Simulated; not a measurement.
According to PBEsol in a plane-wave PAW code, Cu3Au in the Cu3Au type structure (Pm-3m) relaxes to a = 3.713 Å. Cu has 12 nearest neighbours from 2.63 Å (cuboctahedral); Au has 12 nearest neighbours from 2.63 Å (cuboctahedral). Against the elements it lies at -44 meV/atom, with no fitted shifts.

Electronic character: metallic (no gap). Gap from PBEsol with spin–orbit coupling: none (metallic).

An equation-of-state fit gives a bulk modulus of 171 GPa. The relaxed-ion elastic constants in GPa are C11 = 216, C12 = 148, C44 = 79.2. The elastic constants imply a Debye temperature near 302 K. The highest mode at Γ lies at 224 cm⁻¹.

Measured, for comparison: a (Å) 3.750 [temperature not stated; as given in Niraj K. Nepal, Santosh Adhikari, Jefferson E. Bates et al., Physical review. B. (2019), arXiv:1905.09348] against 3.713; ΔH_f (eV/atom) -0.07 [room temperature; 320 K; as given in Niraj K. Nepal, Santosh Adhikari, Jefferson E. Bates et al., Physical review. B. (2019), arXiv:1905.09348] against -0.04. The calculation is for a static lattice.

The cell was relaxed with PBEsol under the symmetry of its start. The run is not spin-polarised. As this level gives no gap, shear constants depend on the k-mesh and smearing (Fermi–Dirac, 0.1 eV here). As this level gives no gap, phonon frequencies hold no LO–TO term and depend on the k-mesh and smearing (Fermi–Dirac, 0.1 eV here). The references are the lowest solids computed at this level, not always the standard phases. Spin–orbit coupling is left out wherever it is not named.

Potentials: the earlier of the program's two PAW sets. The files were generated under PBE; for other functionals the program regenerates the frozen cores, and for LDA and PBEsol the local potential too.
